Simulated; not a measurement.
```yaml
crystal:
  periodic: [false, false, false]
  atoms:
    - {symbol: N, position_ang: [-0.432443, 1.024780, -0.269964]}
    - {symbol: C, position_ang: [-0.002913, -0.235084, -0.023088]}
    - {symbol: C, position_ang: [0.322123, -1.369288, 0.156744]}
    - {symbol: F, position_ang: [0.674980, -2.586237, 0.352665]}
    - {symbol: H, position_ang: [0.211353, 1.577216, -0.817203]}
    - {symbol: H, position_ang: [-0.731100, 1.524713, 0.554646]}
basis:
  gaussian: {orbitals: "6-31++G**"}
magnetization: {spin_polarized: false, initial_magnetization: 2}
hamiltonian: {xc: {name: SVWN5}}
```

```sh
$ dft run in.yaml --threads 2 --pin off --events-out ev --progress --plain --max-ram 4352MiB
```

Shortened log:

```
Functional definition: SVWN5
  name "SVWN5"
  cite "Dirac, Proc. Camb. Phil. Soc. 26, 376 (1930) doi:10.1017/S0305004100016108"
  cite "Slater, Phys. Rev. 81, 385 (1951) doi:10.1103/PhysRev.81.385"
  cite "Vosko, Wilk & Nusair, Can. J. Phys. 58, 1200 (1980) doi:10.1139/p80-159"
  exchange = slater_x
  correlation = vwn5_c
854 factors; their error is unknown
mean field evaluation 1: about -6244.4949 eV, gradient 6.6e1 eV
mean field evaluation 2: about -6210.9673 eV, gradient 1.3e2 eV
mean field evaluation 4: about -6249.3800 eV, gradient 4.7e1 eV
mean field evaluation 8: about -6257.1933 eV, gradient 4.3e0 eV
mean field evaluation 16: about -6257.2577 eV, gradient 1.8e-1 eV
mean field evaluation 64: about -6257.1551 eV, gradient 5.8e-2 eV
mean field -6257.25787775 eV, -229.9499856855 hartree, gradient 1.9e-5 eV, S^2 2.000000; 10 other end points of the search recorded, 0 dependent functions left out
reference -6257.25791165 eV, -229.9499869313 hartree; 16, 14 occupied and 72, 74 virtual orbitals, 854 factors
Total energy: -6257.25791165 eV, -229.9499869313 hartree
```

It took 3.3 s on 2 threads of an Intel Xeon 6975P-C on a shared host, with 0.18 GiB of host memory at the peak.
